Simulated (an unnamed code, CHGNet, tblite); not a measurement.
# How well does each level of theory give the cohesive energy of zinc-blende GaSb?

Reference value: 3.03 eV/atom (measured, zero-point energy (9/8 kB θD) added and atomic spin-orbit splittings removed, spin-orbit-averaged atoms; as tabulated in Paulus et al. (1996), arXiv:cond-mat/9605064).

```tsv
level (code)	value (eV/atom)	cell (Å³/atom)	error (eV/atom)
GFN2-xTB (tblite)	2.99	34.52	-0.04
CHGNet-r²SCAN (CHGNet)	3.30	28.70	+0.27
LDA (unnamed code)	3.67	27.66	+0.64
PBE (unnamed code)	2.82	29.99	-0.21
PBE0 (unnamed code)	2.82	28.81	-0.21
```

Leaving aside GFN2-xTB, CHGNet-r²SCAN, which can be fitted to such values or carry a doubt: Nearest, and too close to rank with a margin of 0.03 eV/atom (twice that across the reference) picked here for doubts on the reference and the settings: PBE (-0.21 eV/atom), PBE0 (-0.21 eV/atom). LDA (+0.64 eV/atom) lies farthest from it. None of LDA, PBE and PBE0 lands within 0.1 eV/atom. Even the nearest of these three are off by 0.21 eV/atom. GFN2-xTB does land within 0.1 eV/atom, but with free atoms run without spin and a cell far larger than at the other levels.

Density-functional levels without +SOC have no spin–orbit coupling, which shifts binding energies of heavy elements. GFN2-xTB: the free atoms are run in the same model without spin, with open shells filled evenly. Its energies are free energies with Fermi filling at 1000 K, so the atoms' electronic entropy lowers the cohesive energy by more than the small error shown, and its closeness to the reference is partly luck. GFN2-xTB: the method was fitted mainly to molecules. GFN2-xTB: the run uses a supercell at the zone centre in place of a k mesh. CHGNet-r²SCAN: free atoms can lie outside what these potentials were trained on. Each level is taken at its own relaxed cell. Cutoffs and k meshes differ between the levels. The unnamed code's density-functional and Hartree–Fock values are scalar-relativistic unless marked +SOC, with PAW data made under PBE.

Machine-learned potentials (CHGNet-r²SCAN) are trained on DFT data, which may include these solids.

Differences are worked out from the printed values.

The unnamed code is a first-principles code.
